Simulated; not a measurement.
**The cluster Be2S2+ (doublet): one molecule under many settings**

How do the results and run time of the cluster Be2S2+ (doublet) respond when the settings are drawn wide?

Method: the settings change from run to run; program: unnamed code, Gaussian basis.

### 1 The molecule

An earlier PBE0-D4 in a triple-zeta def2 set relaxation fixed the geometry.

4 atoms, charge 1, spin multiplicity 2.

Atoms are counted from 1 here; the program's logs count them from 0.

Bond lengths: Be1–S3 1.938 Å, Be1–S4 1.938 Å, Be2–S3 1.938 Å, Be2–S4 1.938 Å. Angles: S3–Be1–S4 115.9°, S3–Be2–S4 115.9°, Be1–S3–Be2 64.1°, Be1–S4–Be2 64.1°.

### 2 SPW92/def2-SVPD

The input, in.yaml:

```yaml
crystal:
  periodic: [false, false, false]
  atoms:
    - {symbol: Be, position_ang: [-0.352588, 0.398715, 0.879670]}
    - {symbol: Be, position_ang: [0.354712, -0.397987, -0.879141]}
    - {symbol: S, position_ang: [-0.311046, 1.418998, -0.767849]}
    - {symbol: S, position_ang: [0.308923, -1.419727, 0.767330]}
basis:
  gaussian: {orbitals: def2-SVPD}
total_charge: 1
magnetization: {spin_polarized: true, initial_magnetization: 1}
hamiltonian: {xc: {name: SPW92}}
scf: {omitted_lower_state_checks: [starts]}
```

The run is started by

```bash
> dft run in.yaml --threads 4 --pin off --events-out ev --progress --plain --max-ram 3916MiB
```

The log of the run:

```text
Functional definition: SPW92
  name "SPW92"
  cite "Dirac, Proc. Camb. Phil. Soc. 26, 376 (1930) doi:10.1017/S0305004100016108"
  cite "Slater, Phys. Rev. 81, 385 (1951) doi:10.1103/PhysRev.81.385"
  cite "Perdew & Wang, Phys. Rev. B 45, 13244 (1992) doi:10.1103/PhysRevB.45.13244"
  exchange = slater_x
  correlation = pw_c
these checks for a lower state are left out or cut short: starts
844 factors; their error is unknown
mean field evaluation 1: about -22369.9161 eV, gradient 2.7e1 eV
mean field evaluation 2: about -22368.3690 eV, gradient 3.2e1 eV
mean field evaluation 4: about -22374.4184 eV, gradient 1.4e0 eV
mean field evaluation 8: about -22374.4331 eV, gradient 1.3e-2 eV
mean field -22374.40888775 eV, -822.2443607057 hartree, gradient 1.4e-5 eV, S^2 0.753827; 0 other end points of the search recorded, 0 dependent functions left out
reference -22374.40895015 eV, -822.2443629988 hartree; 20, 19 occupied and 58, 59 virtual orbitals, 844 factors
Total energy: -22374.40895015 eV, -822.2443629988 hartree
Checks for a lower state left out: starts
```

Wall time 0.4 s (4 threads of Arm Neoverse V2, shared host).

⟨S²⟩ 0.754.

### 3 r2SCANh/def2-SVPD

Options: charge +2, multiplicity 1, a point charge of 2.00 e beside it.

in.yaml: that of step 2 with these lines changed.

```diff
@@ -8,6 +8,6 @@
 basis:
-  gaussian: {orbitals: def2-SVPD}
-total_charge: 1
-magnetization: {spin_polarized: true, initial_magnetization: 1}
-hamiltonian: {xc: {name: SPW92}}
+  gaussian: {orbitals: def2-SVPD, point_charges: [{charge: 2.00, position_ang: [3.948, -0.436, 0.018]}]}
+total_charge: 2
+hamiltonian: {xc: {name: r2SCANh}}
 scf: {omitted_lower_state_checks: [starts]}
+output: {forces: true}
```

The command is unchanged.

The log of the run:

```text
Functional definition: r2SCANh
  name "r2SCANh"
  cite "Bursch, Neugebauer, Ehlert & Grimme, J. Chem. Phys. 156, 134105 (2022) doi:10.1063/5.0086040"
  cite "Furness, Kaplan, Ning, Perdew & Sun, J. Phys. Chem. Lett. 11, 8208 (2020) doi:10.1021/acs.jpclett.0c02405"
  cite "Furness, Kaplan, Ning, Perdew & Sun, J. Phys. Chem. Lett. 11, 9248 (2020) doi:10.1021/acs.jpclett.0c03077"
  parent r2scan
  parameter a = 0.1
  parameter k0 = 0.174
  parameter k1 = 0.065
  parameter a1 = 4.9479
  exchange = (1 - a)*r2scan_x(k0 = k0, k1 = k1, a1 = a1) + a*exact_x
  correlation = r2scan_c
these checks for a lower state are left out or cut short: starts
798 factors; integrals over basis functions are off by at most 1.9e-4 eV
mean field evaluation 1: about -22421.7271 eV, gradient 4.4e1 eV
mean field evaluation 2: about -22394.6539 eV, gradient 8.4e1 eV
mean field evaluation 4: about -22425.0772 eV, gradient 2.8e1 eV
mean field evaluation 8: about -22428.5526 eV, gradient 7.4e-1 eV
mean field evaluation 16: about -22428.6072 eV, gradient 7.2e-4 eV
mean field -22428.60721443 eV, -824.2361124742 hartree, gradient 3.8e-5 eV, S^2 0.000000; 0 other end points of the search recorded, 0 dependent functions left out
the calculation of the forces begins
reference -22428.60724824 eV, -824.2361137166 hartree; 19, 19 occupied and 59, 59 virtual orbitals, 798 factors
Total energy: -22428.60724824 eV, -824.2361137166 hartree
Atom 0 at    -0.352588     0.398715     0.879670 Å, force    -1.803222     0.880246     2.704736 eV/Å
Atom 1 at     0.354712    -0.397987    -0.879141 Å, force    -0.485445    -1.279516    -2.148089 eV/Å
Atom 2 at    -0.311046     1.418998    -0.767849 Å, force    -0.411257     1.930054    -1.225381 eV/Å
Atom 3 at     0.308923    -1.419727     0.767330 Å, force     0.482857    -1.276859     0.477859 eV/Å
Dipole moment:    -0.740591     0.304925    -0.052601 e Å
Checks for a lower state left out: starts
```

It took 1.6 s on 4 threads of Arm Neoverse V2, shared host.

Largest force 3.368 eV/Å.

### 4 BCCD(T)/def2-mTZVPP

This run has high accuracy.

The input, in.yaml:

```yaml
crystal:
  periodic: [false, false, false]
  atoms:
    - {symbol: Be, position_ang: [-0.352588, 0.398715, 0.879670]}
    - {symbol: Be, position_ang: [0.354712, -0.397987, -0.879141]}
    - {symbol: S, position_ang: [-0.311046, 1.418998, -0.767849]}
    - {symbol: S, position_ang: [0.308923, -1.419727, 0.767330]}
basis:
  gaussian: {orbitals: def2-mTZVPP}
total_charge: 1
magnetization: {spin_polarized: true, initial_magnetization: 1}
hamiltonian: {xc: {name: HF}}
correlation: {method: bccd_t}
accuracy: high
scf: {omitted_lower_state_checks: [starts]}
```

Launched as before.

The log of the run:

```text
Functional definition: HF
  name "HF"
  cite "Fock, Z. Phys. 61, 126 (1930) doi:10.1007/BF01340294"
  parent pbe
  exchange = exact_x
  correlation = 0
these checks for a lower state are left out or cut short: starts
1481 factors; integrals over basis functions are off by at most 4.0e-9 eV
mean field evaluation 1: about -22424.4652 eV, gradient 1.5e1 eV
mean field evaluation 2: about -22424.4715 eV, gradient 1.5e1 eV
mean field evaluation 4: about -22426.7194 eV, gradient 2.0e0 eV
mean field evaluation 8: about -22426.8231 eV, gradient 1.2e-1 eV
mean field evaluation 16: about -22425.2034 eV, gradient 1.6e0 eV
mean field evaluation 32: about -22424.5638 eV, gradient 1.0e-1 eV
mean field evaluation 64: about -22423.6880 eV, gradient 4.6e-2 eV
mean field -22426.82356607 eV, -824.1705646062 hartree, gradient 2.7e-8 eV, S^2 0.874714; 3 other end points of the search recorded, 0 dependent functions left out
determinant -22426.82356607 eV, -824.1705646062 hartree, with singles and doubles -22436.81605288 eV, -824.5377817233 hartree
determinant -22425.25717010 eV, -824.1130006157 hartree, with singles and doubles -22435.44818923 eV, -824.4875136611 hartree
determinant -22424.56389510 eV, -824.0875232295 hartree, with singles and doubles -22434.99656653 eV, -824.4709168332 hartree
determinant -22424.26891254 eV, -824.0766828204 hartree, with singles and doubles -22434.54025022 eV, -824.4541475181 hartree
10 core orbitals not correlated: weight in the atoms' cores, before any rotation towards them, 1.000 or more for the frozen orbitals, at most 0.000 for the correlated occupied ones
reference -22426.82356607 eV, -824.1705646062 hartree; 10, 9 occupied and 56, 57 virtual orbitals, 1481 factors
second order -8.98809471 eV of doubles, -0.00000000 eV of singles
cycle   1  -9.95878010 eV  change   -2.5e-1 eV  update   2.3e-2
cycle   2  -9.97758950 eV  change   -1.9e-2 eV  update   6.1e-3
cycle   3  -9.97517835 eV  change    2.4e-3 eV  update   3.1e-3
cycle   4  -9.97479833 eV  change    3.8e-4 eV  update   1.4e-3
cycle   5  -9.97485233 eV  change   -5.4e-5 eV  update   5.6e-4
cycle   6  -9.97481516 eV  change    3.7e-5 eV  update   1.9e-4
cycle   7  -9.97486780 eV  change   -5.3e-5 eV  update   5.5e-5
cycle   8  -9.97488202 eV  change   -1.4e-5 eV  update   2.1e-5
cycle   9  -9.97488354 eV  change   -1.5e-6 eV  update   9.6e-6
cycle  10  -9.97488494 eV  change   -1.4e-6 eV  update   6.5e-6
cycle  11  -9.97488582 eV  change   -8.8e-7 eV  update   5.0e-6
cycle  12  -9.97488550 eV  change    3.2e-7 eV  update   3.7e-6
cycle  13  -9.97488536 eV  change    1.4e-7 eV  update   1.7e-6
cycle  14  -9.97488487 eV  change    4.9e-7 eV  update   5.8e-7
cycle  15  -9.97488486 eV  change    8.4e-9 eV  update   2.2e-7
cycle  16  -9.97488493 eV  change   -6.4e-8 eV  update   1.2e-7
cycle  17  -9.97488496 eV  change   -3.2e-8 eV  update   8.9e-8
cycle  18  -9.97488499 eV  change   -2.9e-8 eV  update   7.4e-8
cycle  19  -9.97488499 eV  change   -6.4e-9 eV  update   6.1e-8
cycle  20  -9.97488500 eV  change   -4.6e-9 eV  update   5.0e-8
cycle  21  -9.97488498 eV  change    2.2e-8 eV  update   3.8e-8
cycle  22  -9.97488530 eV  change   -3.3e-7 eV  update   1.1e-7
cycle  23  -9.97488531 eV  change   -3.9e-9 eV  update   3.9e-8
cycle  24  -9.97488533 eV  change   -2.6e-8 eV  update   1.8e-8
cycle  25  -9.97488533 eV  change   -1.2e-9 eV  update   8.2e-9
cycle  26  -9.97488533 eV  change  -2.1e-10 eV  update   2.8e-9
cycle  27  -9.97488533 eV  change  -1.9e-10 eV  update   1.4e-9
perturbative correction -0.45409533 eV, -0.0166876954 hartree
Total energy: -22437.25254673 eV, -824.5538225764 hartree
Checks for a lower state left out: starts
```

Wall time 14 s (4 threads of Arm Neoverse V2, shared host); peak memory 0.78 GiB.

⟨S²⟩ 0.875. The spin excess of 0.12 shows a contaminated determinant.

### 5 B97/def2-TZVPP

Options: charge 0, multiplicity 1, finite nuclei, the search for lower states set to off.

The input, in.yaml:

```yaml
crystal:
  periodic: [false, false, false]
  atoms:
    - {symbol: Be, position_ang: [-0.352588, 0.398715, 0.879670]}
    - {symbol: Be, position_ang: [0.354712, -0.397987, -0.879141]}
    - {symbol: S, position_ang: [-0.311046, 1.418998, -0.767849]}
    - {symbol: S, position_ang: [0.308923, -1.419727, 0.767330]}
basis:
  gaussian: {orbitals: def2-TZVPP, nuclear_model: gaussian}
hamiltonian: {xc: {name: B97}}
scf: {lower_state_search: off}
```

Same command.

The log of the run:

```text
Functional definition: B97
  name "B97"
  cite "Becke, J. Chem. Phys. 107, 8554 (1997) doi:10.1063/1.475007"
  parameter cx = 0.1943
  parameter cx0 = 0.8094
  parameter cx1 = 0.5073
  parameter cx2 = 0.7481
  parameter css0 = 0.1737
  parameter css1 = 2.3487
  parameter css2 = -2.4868
  parameter cos0 = 0.9454
  parameter cos1 = 0.7471
  parameter cos2 = -4.5961
  exchange = spin_sum(e_x_unif_s*poly(b97_u_x, cx0, cx1, cx2)) + cx*exact_x
  correlation = spin_sum(e_c_pw_same_spin*poly(b97_u_same, css0, css1, css2))
      + integral(e_c_pw_opposite_spin*poly(b97_u_opposite, cos0, cos1, cos2))
these checks for a lower state are left out or cut short: stability, starts, cluster_reference, orbital_swaps, neighbouring_geometries, increment
874 factors; their error is unknown
mean field evaluation 1: about -22471.8402 eV, gradient 3.0e1 eV
mean field evaluation 2: about -22471.6159 eV, gradient 3.4e1 eV
mean field evaluation 4: about -22474.4016 eV, gradient 1.7e0 eV
mean field evaluation 8: about -22474.4196 eV, gradient 1.5e-2 eV
mean field evaluation 16: about -22474.4196 eV, gradient 7.6e-7 eV
mean field -22474.41957912 eV, -825.9196858241 hartree, gradient 7.6e-7 eV, S^2 0.000000; 0 other end points of the search recorded, 0 dependent functions left out
reference -22474.41960390 eV, -825.9196867347 hartree; 20, 20 occupied and 102, 102 virtual orbitals, 874 factors
Total energy: -22474.41960390 eV, -825.9196867347 hartree
Checks for a lower state left out: stability, starts, cluster_reference, orbital_swaps, neighbouring_geometries, increment
```

Wall time 0.9 s (4 threads of Arm Neoverse V2, shared host).

### 6 All runs side by side

```csv
level,charge,multiplicity,geometry,functions,energy (eV),time
SPW92/def2-SVPD,1,2,relaxed,78,-22374.409,0.4 s
r2SCANh/def2-SVPD,2,1,"relaxed, point charge",78,-22428.607,1.6 s
BCCD(T)/def2-mTZVPP,1,2,relaxed,76,-22437.253,14 s
B97/def2-TZVPP,0,1,relaxed,122,-22474.420,0.9 s
```

### 7 Summary of results

```
                                         quantity                      value
                                             runs                          4
                                         quickest     SPW92/def2-SVPD, 0.4 s
                                          slowest  BCCD(T)/def2-mTZVPP, 14 s
spread of total energies, same state and geometry                    62.8 eV
```

In words: Run time spans a factor of 34, from SPW92/def2-SVPD to BCCD(T)/def2-mTZVPP. The jobs differ in tasks and options as well as level. 
